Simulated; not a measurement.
**H2S (triplet): inputs that go wrong at distance H1–H2 along a hydrogen transfer = 0.830 Å**

1 input is run for H2S (triplet) as typed; the log has to tell whether the result can be used and what must change.

Program: an electronic-structure code, Gaussian basis. Level of theory: the settings change from run to run. These are calculated values, not measurements.

7 further runs of the same task are left out: 6 that didn't finish, 1 set aside as unsound or not needed.

## (1) The geometry

The geometry derives from fragments relaxed apart (PBE0/def2-TZVP) and kept rigid, so it is no stationary point. A hydrogen atom is moved between rigid fragments.

3 atoms, charge 0, spin multiplicity 3.

Atoms are counted from 1 here; the program's logs count them from 0.

Bond lengths: H1–H2 0.830 Å.

## (2) Try 1

The input, in.yaml:

```yaml
crystal:
  periodic: [false, false, false]
  atoms:
    - {symbol: H, position_ang: [0.000000, 0.000000, -2.238034]}
    - {symbol: H, position_ang: [0.000000, 0.000000, -0.669583]}
    - {symbol: S, position_ang: [0.000000, 0.000000, 2.907619]}
basis:
  gaussian: {orbitals: 6-31G}
magnetization: {spin_polarized: false, initial_magnetization: 2}
correlation: {method: mp2, electrons: outside_noble_gas}
output: {forces: true}
```

Run with:

```sh
dft run in.yaml --threads 1 --pin off --events-out ev --progress --plain --max-ram 2393MiB
```

Output:

```text
Functional definition: HF
  name "HF"
  cite "Fock, Z. Phys. 61, 126 (1930) doi:10.1007/BF01340294"
  parent pbe
  exchange = exact_x
  correlation = 0
205 factors; integrals over basis functions are off by at most 4.3e-4 eV
mean field evaluation 1: about -10842.0949 eV, gradient 4.9e0 eV
mean field evaluation 2: about -10842.0943 eV, gradient 5.0e0 eV
mean field evaluation 4: about -10842.5344 eV, gradient 4.7e-1 eV
mean field evaluation 8: about -10842.5389 eV, gradient 3.2e-4 eV
mean field evaluation 16: about -10842.5421 eV, gradient 8.2e-2 eV
mean field evaluation 32: about -10842.5299 eV, gradient 1.4e0 eV
mean field evaluation 64: about -10842.5389 eV, gradient 1.3e-2 eV
mean field -10842.55362142 eV, -398.4564962402 hartree, gradient 1.4e-7 eV, S^2 2.000000; 7 other end points of the search recorded, 0 dependent functions left out
unrestricted determinant -10843.35258509 eV, -398.4858576137 hartree, S^2 2.6687
5 core orbitals not correlated: weight in the atoms' cores, before any rotation towards them, 1.000 or more for the frozen orbitals, at most 0.000 for the correlated occupied ones
reference -10842.55362142 eV, -398.4564962402 hartree; 5, 3 occupied and 7, 9 virtual orbitals, 205 factors
second order -1.33920097 eV of doubles, -0.00498180 eV of singles
the calculation of the forces begins
Total energy: -10843.89780418 eV, -398.5058940458 hartree
Atom 0 at     0.000000     0.000000    -2.238034 Å, force    -0.000000     0.000000     4.122288 eV/Å
Atom 1 at     0.000000     0.000000    -0.669583 Å, force    -0.000000    -0.000000    -4.116383 eV/Å
Atom 2 at     0.000000     0.000000     2.907619 Å, force     0.000000    -0.000000    -0.005905 eV/Å
Dipole moment:     0.000000    -0.000000     0.029822 e Å
```

Run time: 0.21 s. Hardware: 1 thread of Arm Neoverse V1, shared host.

**Diagnosis.** The run converged, which proves nothing about the input. The coordinates are scaled by the bohr-ångström factor. The shortest distance is 1.57 Å, against 0.83 Å in the geometry of step 1. Its energy belongs to another geometry. Fix: restore the coordinates in ångström.

## (3) Summary

| try | level | ended | cause | time |
| --- | --- | --- | --- | --- |
| 1 | MP2 on ROHF/6-31G | converged | the coordinates are scaled by the bohr-ångström factor | 0.21 s |

1 converged. The input that converges on a wrong geometry or spin is the dangerous one: no error points at it, so geometry and ⟨S²⟩ have to be checked.
